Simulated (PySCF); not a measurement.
**Working out the ionisation energy of Si**

Si [Ne] 3s2 3p2 (3P) → Si+ [Ne] 3s2 3p1 (2P). Calculation: PySCF 2.14, in dyall-av2z; no relativity, point nucleus. Frozen: [Ne]; the 15 highest virtual orbitals dropped. Energies in hartree (1 hartree = 27.21139 eV):

| part | Si (lower) | Si+ (upper) |
| --- | --- | --- |
| UHF | -288.850727 | -288.569647 |
| CCSD correlation | -0.067110 | -0.054325 |
| (T) | -0.001350 | -0.000719 |

**Question.** What does Hartree-Fock give?

**Answer.** (-288.569647) − (-288.850727) = 0.281080 hartree = 7.649 eV.

**Question.** What do CCSD and CCSD(T) give?

**Answer.** The CCSD correlation energies differ by 0.012785 hartree = 0.348 eV and the triples by 0.000631 hartree = 0.017 eV, so CCSD gives 7.997 eV and CCSD(T) 8.014 eV.

Measured between the centres of the two terms (NIST): 8.157 eV, so CCSD(T) (valence) is off by -0.143 eV.

A double-zeta basis recovers only part of the correlation energy.

What remains against the reference includes basis incompleteness, the frozen core and higher excitations.
